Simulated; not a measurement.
For rock-salt KI, PBEsol (plane waves, PAW) gives:

| Quantity | Result |
|---|---|
| lattice parameter a | 7.007 Å |
| bulk modulus | 12.2 GPa |
| band gap at the measured cell | 3.82 eV |

What does r²SCAN+SOC (PAW) give for the same quantities?


- lattice constant a: 7.094 Å (rises by 1.2 %)
- bulk modulus: 12.3 GPa (stays essentially unchanged)
- band gap at the measured cell: 4.30 eV (rises by 0.48 eV)

For comparison: bulk modulus 12.7 GPa (measured, 4 K, not corrected to a static lattice; as tabulated in Doll and Stoll (1998), arXiv:cond-mat/9801031); band gap 6.1 eV (measured, temperature not stated, no zero-point or thermal correction, sources range from 6.10 to 6.17; as tabulated in Aguado et al. (1998), arXiv:cond-mat/9809176).

Changes are worked out from the printed values.

Unless a cell is named, each level is at its own relaxed cell (PBEsol 43.00, r²SCAN+SOC 44.63 Å³/atom).

Levels without +SOC have no spin–orbit coupling; where heavier elements are present it shifts gaps, mostly down, and can invert bands. Density-functional gaps are differences of (generalised) Kohn–Sham levels.

The program's density-functional and Hartree–Fock values are scalar-relativistic unless marked +SOC, with PAW data made under PBE.
